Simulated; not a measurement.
**MgNaH (singlet): one geometry, many settings at angle Na1–Mg2–H3 = 158.6°**

Aim: run MgNaH (singlet) at one geometry under a spread of methods and options, and see what each costs and gives.

The runs use an electronic-structure code, Gaussian basis; the settings change from run to run.

26 further runs of the same task are left out: 14 for a known fault of the program, 9 that didn't finish, 3 set aside as unsound or not needed. Runs told in other sessions of the task aren't counted.

### 1 The geometry

The geometry derives from a PBE0/def2-TZVP stationary point (not a proven minimum). One angle is set to the value named; bond lengths are kept.

3 atoms, charge 0, spin multiplicity 1.

Atoms are counted from 1 here; the program's logs count them from 0.

Bond lengths: Na1–Mg2 3.016 Å, Mg2–H3 1.747 Å. Angles: Na1–Mg2–H3 158.6°.

### 2 MP2 on RHF/def2-TZVP

Input file in.yaml:

```yaml
crystal:
  periodic: [false, false, false]
  atoms:
    - {symbol: Na, position_ang: [0.265181, 0.000000, 2.548112]}
    - {symbol: Mg, position_ang: [-0.294808, 0.000000, -0.415547]}
    - {symbol: H, position_ang: [0.029626, 0.000000, -2.132565]}
basis:
  gaussian: {orbitals: def2-TZVP}
magnetization: {spin_polarized: false}
correlation: {method: mp2, electrons: all}
```

Command:

```console
$ dft run in.yaml --threads 1 --pin off --events-out ev --progress --plain --max-ram 2393MiB
```

Output:

```text
Functional definition: HF
  name "HF"
  cite "Fock, Z. Phys. 61, 126 (1930) doi:10.1007/BF01340294"
  parent pbe
  exchange = exact_x
  correlation = 0
617 factors; integrals over basis functions are off by at most 1.1e-3 eV
mean field evaluation 1: about -9850.4154 eV, gradient 7.9e0 eV
mean field evaluation 2: about -9850.4155 eV, gradient 7.9e0 eV
mean field evaluation 4: about -9850.9569 eV, gradient 6.3e-1 eV
mean field evaluation 8: about -9850.9617 eV, gradient 2.4e-4 eV
mean field -9850.96165098 eV, -362.0161634519 hartree, gradient 3.0e-6 eV, S^2 0.000000; 0 other end points of the search recorded, 0 dependent functions left out; unrestricted orbitals would lower it
reference -9850.96165098 eV, -362.0161634519 hartree; 12, 12 occupied and 58, 58 virtual orbitals, 617 factors
second order -10.25289872 eV of doubles, -0.00000000 eV of singles
Total energy: -9861.21454970 eV, -362.3929505304 hartree
```

It took 0.6 s on 1 thread of Intel Xeon at 2.60GHz, shared host.

### 3 MP2 on UHF/6-31G*

Input file in.yaml:

```yaml
crystal:
  periodic: [false, false, false]
  atoms:
    - {symbol: Na, position_ang: [0.265181, 0.000000, 2.548112]}
    - {symbol: Mg, position_ang: [-0.294808, 0.000000, -0.415547]}
    - {symbol: H, position_ang: [0.029626, 0.000000, -2.132565]}
basis:
  gaussian: {orbitals: "6-31G*", fitting: {mean_field: def2-universal-jkfit}}
magnetization: {spin_polarized: true, initial_magnetization: 0}
hamiltonian: {pseudopotentials: {relativity: scalar}}
correlation: {method: mp2, electrons: outside_noble_gas}
scf: {lower_state_search: light}
```

Launched as before.

Output (excerpt; [...] marks lines left out):

```text
Functional definition: HF
  name "HF"
  cite "Fock, Z. Phys. 61, 126 (1930) doi:10.1007/BF01340294"
  parent pbe
[...]
242 factors; integrals over basis functions are off by at most 2.7e-1 eV
[...]
mean field -9863.18529470 eV, -362.4653740732 hartree, gradient 1.1e-6 eV, S^2 0.000000; 6 other end points of the search recorded, 0 dependent functions left out
10 core orbitals not correlated: weight in the atoms' cores, before any rotation towards them, 1.000 or more for the frozen orbitals, at most 0.000 for the correlated occupied ones
reference -9863.18529470 eV, -362.4653740732 hartree; 2, 2 occupied and 28, 28 virtual orbitals, 242 factors
second order -1.01946120 eV of doubles, -0.00000000 eV of singles
Total energy: -9864.20475590 eV, -362.5028385812 hartree
Relativity: scalar
```

It took 0.42 s on 1 thread of Intel Xeon at 2.60GHz, shared host.

From the report: ⟨S²⟩ of the determinant 0.000 (pure singlet: 0.00).

### 4 CCSDT on RHF/def2-SVP

Input file in.yaml:

```yaml
crystal:
  periodic: [false, false, false]
  atoms:
    - {symbol: Na, position_ang: [0.265181, 0.000000, 2.548112]}
    - {symbol: Mg, position_ang: [-0.294808, 0.000000, -0.415547]}
    - {symbol: H, position_ang: [0.029626, 0.000000, -2.132565]}
basis:
  gaussian: {orbitals: def2-SVP}
magnetization: {spin_polarized: false}
correlation: {method: ccsdt, electrons: outside_noble_gas}
output: {forces: true}
```

Same command.

Output (excerpt; [...] marks lines left out):

```text
Functional definition: HF
  name "HF"
  cite "Fock, Z. Phys. 61, 126 (1930) doi:10.1007/BF01340294"
  parent pbe
[...]
549 factors; integrals over basis functions are off by at most 1.8e-7 eV
[...]
mean field -9847.38746245 eV, -361.8848144461 hartree, gradient 2.1e-6 eV, S^2 0.000000; 0 other end points of the search recorded, 0 dependent functions left out; unrestricted orbitals would lower it
10 core orbitals not correlated: weight in the atoms' cores, before any rotation towards them, 1.000 or more for the frozen orbitals, at most 0.000 for the correlated occupied ones
reference -9847.38746245 eV, -361.8848144461 hartree; 2, 2 occupied and 26, 26 virtual orbitals, 549 factors
second order -1.17036258 eV of doubles, -0.00000000 eV of singles
cycle   1  -1.48032146 eV  change   -3.1e-1 eV  update   7.1e-2
[...]
cycle  15  -1.69030600 eV  change    5.5e-8 eV  update   4.4e-7
[...]
Total energy: -9849.07776845 eV, -361.9469320459 hartree
Atom 0 at     0.265181     0.000000     2.548112 Å, force    -0.057715     0.000000     0.179149 eV/Å
Atom 1 at    -0.294808     0.000000    -0.415547 Å, force     0.208088    -0.000000    -0.138531 eV/Å
Atom 2 at     0.029626     0.000000    -2.132565 Å, force    -0.150372     0.000000    -0.040618 eV/Å
Dipole moment:     0.097569    -0.000000     1.323022 e Å
```

Wall time 1.7 s (1 thread of Intel Xeon at 2.60GHz, shared host).

From the report: correlation -1.6903 eV; T1 0.014; largest double amplitude 0.11.

### 5 NEVPT2(2,7)/cc-pVDZ

Input file in.yaml:

```yaml
crystal:
  periodic: [false, false, false]
  atoms:
    - {symbol: Na, position_ang: [0.265181, 0.000000, 2.548112]}
    - {symbol: Mg, position_ang: [-0.294808, 0.000000, -0.415547]}
    - {symbol: H, position_ang: [0.029626, 0.000000, -2.132565]}
basis:
  gaussian: {orbitals: cc-pVDZ}
correlation: {method: sc_nevpt2, electrons: all, active_space: {window: {electrons: 2, orbitals: 7}, states: [{multiplicity: 1, weights: [1, 0.5, 1]}]}}
scf: {lower_state_search: off}
output: {forces: true}
```

The command is unchanged.

Output (excerpt; [...] marks lines left out):

```text
Functional definition: HF
  name "HF"
  cite "Fock, Z. Phys. 61, 126 (1930) doi:10.1007/BF01340294"
  parent pbe
[...]
726 factors; integrals over basis functions are off by at most 2.3e-7 eV
[...]
mean field -9850.97342386 eV, -362.0165960974 hartree, gradient 2.6e-6 eV, S^2 0.000000; 0 other end points of the search recorded, 0 dependent functions left out
reference -9850.97342386 eV, -362.0165960974 hartree; 12, 12 occupied and 29, 29 virtual orbitals, 726 factors
state -9851.68263209 eV, -362.0426590191 hartree
state -9849.12160801 eV, -361.9485431201 hartree
state -9848.54417529 eV, -361.9273228589 hartree
state -9851.68263209 eV, -362.0426590191 hartree; corrected -9852.57901128 eV, -362.0756003467 hartree
state -9849.12160801 eV, -361.9485431201 hartree; corrected -9850.05876786 eV, -361.9829831091 hartree
state -9848.54417529 eV, -361.9273228589 hartree; corrected -9849.50268715 eV, -361.9625475201 hartree
[...]
WARN: the results are in doubt because close orbitals or states may skew the forces
Total energy: -9850.84443294 eV, -362.0118557686 hartree
Atom 0 at     0.265181     0.000000     2.548112 Å, force     0.026225    -0.000000     0.407095 eV/Å
Atom 1 at    -0.294808     0.000000    -0.415547 Å, force     0.090792     0.000000    -0.563284 eV/Å
Atom 2 at     0.029626     0.000000    -2.132565 Å, force    -0.117017    -0.000000     0.156189 eV/Å
Dipole moment:    -0.013668     0.144919     0.687299 e Å
In doubt: close orbitals or states may skew the forces
Checks for a lower state left out: stability, starts, cluster_reference, orbital_swaps, neighbouring_geometries, increment
```

Wall time 7.5 s (1 thread of Intel Xeon at 2.60GHz, shared host).

From the report: 49 determinants; active occupations (of the averaged states) 1.31, 0.41, 0.22, 0.02, 0.02, 0.01, 0.01. The program marks this result as in doubt; its last lines say why.

### 6 NEVPT2(4,6)/6-31G

Input file in.yaml:

```yaml
crystal:
  periodic: [false, false, false]
  atoms:
    - {symbol: Na, position_ang: [0.265181, 0.000000, 2.548112]}
    - {symbol: Mg, position_ang: [-0.294808, 0.000000, -0.415547]}
    - {symbol: H, position_ang: [0.029626, 0.000000, -2.132565]}
basis:
  gaussian: {orbitals: 6-31G}
correlation: {method: sc_nevpt2, electrons: outside_noble_gas, active_space: {window: {electrons: 4, orbitals: 6}}}
```

The command is unchanged.

Output:

```text
Functional definition: HF
  name "HF"
  cite "Fock, Z. Phys. 61, 126 (1930) doi:10.1007/BF01340294"
  parent pbe
  exchange = exact_x
  correlation = 0
296 factors; integrals over basis functions are off by at most 1.1e-4 eV
mean field evaluation 1: about -9849.6458 eV, gradient 6.7e0 eV
mean field evaluation 2: about -9849.6747 eV, gradient 6.8e0 eV
mean field evaluation 4: about -9850.1793 eV, gradient 4.1e-1 eV
mean field evaluation 8: about -9850.1816 eV, gradient 1.6e-4 eV
mean field -9850.18155082 eV, -361.9874952998 hartree, gradient 2.6e-6 eV, S^2 0.000000; 0 other end points of the search recorded, 0 dependent functions left out
reference -9850.18155082 eV, -361.9874952998 hartree; 12, 12 occupied and 16, 16 virtual orbitals, 296 factors
state -9851.12648132 eV, -362.0222208551 hartree
state -9851.12648132 eV, -362.0222208551 hartree; corrected -9851.26018273 eV, -362.0271342912 hartree
Total energy: -9851.26018273 eV, -362.0271342912 hartree
```

It took 0.57 s on 1 thread of Intel Xeon at 2.60GHz, shared host.

From the report: 125 determinants; active occupations 1.97, 1.89, 0.06, 0.03, 0.03, 0.02.

### 7 BCCD(T) on UHF/6-31G

Changes to in.yaml since step 6:

```diff
@@ -8,2 +8,5 @@
   gaussian: {orbitals: 6-31G}
-correlation: {method: sc_nevpt2, electrons: outside_noble_gas, active_space: {window: {electrons: 4, orbitals: 6}}}
+magnetization: {spin_polarized: true, initial_magnetization: 0}
+hamiltonian: {pseudopotentials: {relativity: none}}
+correlation: {method: bccd_t, electrons: outside_noble_gas}
+output: {forces: true}
```

Launched as before.

Output (excerpt; [...] marks lines left out):

```text
Functional definition: HF
  name "HF"
  cite "Fock, Z. Phys. 61, 126 (1930) doi:10.1007/BF01340294"
  parent pbe
[...]
296 factors; integrals over basis functions are off by at most 1.1e-4 eV
[...]
mean field -9850.18155082 eV, -361.9874952998 hartree, gradient 1.2e-6 eV, S^2 0.000000; 9 other end points of the search recorded, 0 dependent functions left out
determinant -9850.18155082 eV, -361.9874952998 hartree, with singles and doubles -9851.32478370 eV, -362.0295083333 hartree
determinant -9848.40696298 eV, -361.9222803997 hartree, with singles and doubles -9849.48896371 eV, -361.9620431929 hartree
determinant -9848.10475309 eV, -361.9111743907 hartree, with singles and doubles -9849.26181958 eV, -361.9536958002 hartree
determinant -9848.04533309 eV, -361.9089907462 hartree, with singles and doubles -9849.06349235 eV, -361.9464074088 hartree
10 core orbitals not correlated: weight in the atoms' cores, before any rotation towards them, 1.000 or more for the frozen orbitals, at most 0.000 for the correlated occupied ones
reference -9850.18155082 eV, -361.9874952998 hartree; 2, 2 occupied and 16, 16 virtual orbitals, 296 factors
second order -0.74265984 eV of doubles, -0.00000000 eV of singles
cycle   1  -1.14497869 eV  change   -1.7e-3 eV  update   4.9e-3
[...]
cycle  13  -1.14366575 eV  change   -1.8e-8 eV  update   5.6e-8
perturbative correction -0.01466187 eV, -0.0005388137 hartree
[...]
Total energy: -9851.33987844 eV, -362.0300630546 hartree
Atom 0 at     0.265181     0.000000     2.548112 Å, force    -0.047018     0.000000     0.137987 eV/Å
Atom 1 at    -0.294808     0.000000    -0.415547 Å, force     0.097868     0.000000     0.260570 eV/Å
Atom 2 at     0.029626     0.000000    -2.132565 Å, force    -0.050851    -0.000000    -0.398557 eV/Å
Dipole moment:     0.068710    -0.000000     1.083917 e Å
```

It took 1.1 s on 1 thread of Intel Xeon at 2.60GHz, shared host.

From the report: ⟨S²⟩ of the determinant 0.000 (pure singlet: 0.00); correlation -1.1583 eV; largest double amplitude 0.09.

### 8 BCCD on UHF/6-31G*

Input file in.yaml:

```yaml
crystal:
  periodic: [false, false, false]
  atoms:
    - {symbol: Na, position_ang: [0.265181, 0.000000, 2.548112]}
    - {symbol: Mg, position_ang: [-0.294808, 0.000000, -0.415547]}
    - {symbol: H, position_ang: [0.029626, 0.000000, -2.132565]}
basis:
  gaussian: {orbitals: "6-31G*"}
magnetization: {spin_polarized: true, initial_magnetization: 0}
correlation: {method: bccd, electrons: all}
accuracy: high
output: {forces: true}
```

Same command.

Output (excerpt; [...] marks lines left out):

```text
Functional definition: HF
  name "HF"
  cite "Fock, Z. Phys. 61, 126 (1930) doi:10.1007/BF01340294"
  parent pbe
[...]
665 factors; integrals over basis functions are off by at most 3.4e-9 eV
[...]
mean field -9850.30440264 eV, -361.9920100210 hartree, gradient 2.0e-8 eV, S^2 0.000000; 10 other end points of the search recorded, 0 dependent functions left out
determinant -9850.30440264 eV, -361.9920100210 hartree, with singles and doubles -9852.03915619 eV, -362.0557610379 hartree
determinant -9848.59062657 eV, -361.9290299118 hartree, with singles and doubles -9850.06292693 eV, -361.9831359521 hartree
determinant -9848.27564909 eV, -361.9174547030 hartree, with singles and doubles -9849.92915975 eV, -361.9782200990 hartree
determinant -9848.21668682 eV, -361.9152878795 hartree, with singles and doubles -9849.68794450 eV, -361.9693556022 hartree
reference -9850.30440264 eV, -361.9920100210 hartree; 12, 12 occupied and 28, 28 virtual orbitals, 665 factors
second order -1.27704789 eV of doubles, -0.00000000 eV of singles
cycle   1  -1.71672470 eV  change   -8.8e-2 eV  update   2.1e-2
[...]
cycle  25  -1.72326851 eV  change   1.8e-10 eV  update   1.7e-9
[...]
Total energy: -9852.02767115 eV, -362.0553389707 hartree
Atom 0 at     0.265181     0.000000     2.548112 Å, force    -0.083640     0.000000     0.023590 eV/Å
Atom 1 at    -0.294808     0.000000    -0.415547 Å, force     0.191510    -0.000000     0.210277 eV/Å
Atom 2 at     0.029626     0.000000    -2.132565 Å, force    -0.107870     0.000000    -0.233867 eV/Å
Dipole moment:     0.087953     0.000000     1.214329 e Å
```

Wall time 16 s (1 thread of Intel Xeon at 2.60GHz, shared host); peak memory 0.32 GiB.

From the report: ⟨S²⟩ of the determinant 0.000 (pure singlet: 0.00); correlation -1.7233 eV; largest double amplitude 0.07.

### 9 CCSDT(Q)/6-31G

Input file in.yaml:

```yaml
crystal:
  periodic: [false, false, false]
  atoms:
    - {symbol: Na, position_ang: [0.265181, 0.000000, 2.548112]}
    - {symbol: Mg, position_ang: [-0.294808, 0.000000, -0.415547]}
    - {symbol: H, position_ang: [0.029626, 0.000000, -2.132565]}
basis:
  gaussian: {orbitals: 6-31G}
magnetization: {spin_polarized: false}
hamiltonian: {xc: {name: PBE0}}
correlation: {method: ccsdt_q, electrons: all, diis_vectors: 1}
scf: {lower_state_search: light}
```

The command is unchanged.

Output (excerpt; [...] marks lines left out):

```text
Functional definition: PBE0
  name "PBE0"
  cite "Adamo & Barone, J. Chem. Phys. 110, 6158 (1999) doi:10.1063/1.478522"
  cite "Perdew, Burke & Ernzerhof, Phys. Rev. Lett. 77, 3865 (1996) doi:10.1103/PhysRevLett.77.3865"
  parent pbe
[...]
525 factors; integrals over basis functions are off by at most 2.4e-7 eV
[...]
mean field -9869.63171434 eV, -362.7022756253 hartree, gradient 1.3e-6 eV, S^2 0.000000; 0 other end points of the search recorded, 0 dependent functions left out
reference -9850.06530360 eV, -361.9832232933 hartree; 12, 12 occupied and 16, 16 virtual orbitals, 525 factors
second order -0.94557986 eV of doubles, -0.09177330 eV of singles
cycle   1  -1.22898732 eV  change   -1.9e-1 eV  update   6.5e-2
[...]
cycle  27  -1.40810827 eV  change   -1.2e-6 eV  update   2.1e-6
perturbative correction -0.00102530 eV, -0.0000376793 hartree
Total energy: -9851.47443718 eV, -362.0350079970 hartree
```

Wall time 12 s (1 thread of Intel Xeon at 2.60GHz, shared host).

From the report: correlation -1.4091 eV; T1 0.009; largest double amplitude 0.09. The orbitals are Kohn-Sham ones, so correlation energy and T1 don't compare with those on Hartree-Fock orbitals.

### 10 The runs in one table

 † marks a result that the program doubts.

```tsv
level	correlated	functions	energy (eV)	time
MP2 on RHF/def2-TZVP	all	70	-9861.2145	0.6 s
MP2 on UHF/6-31G* (relativity set)	outside noble gas	40	-9864.2048	0.42 s
CCSDT on RHF/def2-SVP	outside noble gas	38	-9849.0778	1.7 s
NEVPT2(2,7)/cc-pVDZ (mean of several states) †	all	41	-9850.8444	7.5 s
NEVPT2(4,6)/6-31G	outside noble gas	28	-9851.2602	0.57 s
BCCD(T) on UHF/6-31G	outside noble gas	28	-9851.3399	1.1 s
BCCD on UHF/6-31G*	all	40	-9852.0277	16 s
CCSDT(Q)/6-31G (on PBE0 orbitals)	all	28	-9851.4744	12 s
```

### 11 Summary of results

```
quantity                                       value
    runs                                           8
quickest  MP2 on UHF/6-31G* (relativity set), 0.42 s
 slowest                    BCCD on UHF/6-31G*, 16 s
```

In words: Total energies in different bases, with other cores or another treatment of relativity can't be set against each other. BCCD on UHF/6-31G* took 38 times as long as MP2 on UHF/6-31G* (relativity set); the jobs differ in more than the method.
